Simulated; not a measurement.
According to plane-wave PAW r²SCAN+D4, Sn in the β-Sn type structure (I4_1/amd) relaxes to a = 5.878 Å, c = 3.151 Å.

Electronic character: metallic (no gap).

An equation-of-state fit gives a bulk modulus of 56.5 GPa.

Measured, for comparison: B₀ (GPa) 57.0 [temperature not stated; as given in Tao Chen, Fengbo Yuan, Jianchuan Liu et al., Physical Review Materials (2023), arXiv:2209.05059] against 56.5. The calculation is for a static lattice.

Symmetry was held in the r²SCAN+D4 relaxation. The pairwise dispersion correction was not fitted to metals. Axis ratios of metals converge slowly with the k-mesh, so a and c are less sure than the volume. Spin–orbit coupling is left out wherever it is not named.

Potentials: the later of the program's two PAW sets.
